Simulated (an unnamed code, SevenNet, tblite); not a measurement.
Lattice parameter a of wurtzite InN: levels of theory against measurement

Reference value: 3.537 Å (measured, room temperature, no zero-point or thermal correction, our sources range from 3.533 to 3.545; as tabulated in Lucero et al. (2012), arXiv:1111.4515).

```csv
level (code),value (Å)
GFN2-xTB (tblite),3.417
SevenNet-l3i5,3.586
LDA (unnamed code),3.503
PBE (unnamed code),(withheld)
rVV10 (unnamed code),(withheld)
r²SCAN+SOC (unnamed code),3.547
B3LYP (VWN-RPA form) (unnamed code),3.575
LC-ωPBE (unnamed code),(withheld)
Hartree–Fock (unnamed code),3.545
```

**Question.** What belongs in the gaps?

**Answer.** 
- PBE (unnamed code), value (Å): 3.580
- rVV10 (unnamed code), value (Å): 3.596
- LC-ωPBE (unnamed code), value (Å): 3.499

Differences against the reference: GFN2-xTB -3.39 %, SevenNet-l3i5 +1.39 %, LDA -0.96 %, PBE +1.22 %, rVV10 +1.67 %, r²SCAN+SOC +0.28 %, B3LYP (VWN-RPA form) +1.07 %, LC-ωPBE -1.07 %, Hartree–Fock +0.23 %.

The reference is not for a static lattice or low temperature, so close values are not ranked against it. Off by more than 1.25 %, or 1.75 % on the side where a correction would as a rule narrow the miss (bounds picked here): GFN2-xTB (-3.39 %), rVV10 (+1.67 %), SevenNet-l3i5 (+1.39 %).

The measured value isn't corrected to a static lattice, so vibrations enter the comparison.  GFN2-xTB: the method was fitted mainly to molecules. GFN2-xTB: the run uses a supercell at the zone centre in place of a k mesh. Cutoffs and k meshes differ between the levels. The unnamed code's density-functional and Hartree–Fock values are scalar-relativistic unless marked +SOC, with PAW data made under PBE.

Machine-learned potentials (SevenNet-l3i5) are trained on DFT data: a solid inside that data is no test of them.

Differences are worked out from the printed values.
